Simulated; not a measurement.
Band gap of rutile GeO2: levels of theory against measurement

Reference value: 4.68 eV (measured, temperature not stated, not corrected to a static lattice, direct (forbidden), UV absorption; as tabulated in Mengle et al. (2019), arXiv:1905.10301).

| level (code) | value (eV) | cell (Å³/atom) |
|---|---|---|
| LDA+SOC | 1.81 (direct) | 9.23 |
| PBE+SOC | 1.91 (direct) | 9.23 |
| r²SCAN-D4 | 2.60 (direct) | 9.24 |
| Hartree–Fock | ? | 9.23 |

Problem. What belongs in the gaps?

Solution. 
- Hartree–Fock, value (eV): 13.74 (direct)

Differences against the reference: LDA+SOC -2.87 eV, PBE+SOC -2.77 eV, r²SCAN-D4 -2.08 eV, Hartree–Fock +9.06 eV.

All these levels miss by at least 2.08 eV, so none is called best. Every ranked level misses the reference by more than 0.5 eV. Even the nearest is off by 2.08 eV.

Semilocal Kohn–Sham gaps run low as a rule, and all computed gaps are for a static lattice, while measured ones hold electron–phonon shifts unless said otherwise. Levels without +SOC have no spin–orbit coupling; where heavier elements are present it shifts gaps, mostly down, and can invert bands.  Values are at the measured cell (atoms relaxed with PBEsol); r²SCAN-D4 at the level's own equilibrium cell. Cutoffs and k meshes differ between the levels. The program's density-functional and Hartree–Fock values are scalar-relativistic unless marked +SOC, with PAW data made under PBE.

Differences are worked out from the printed values.
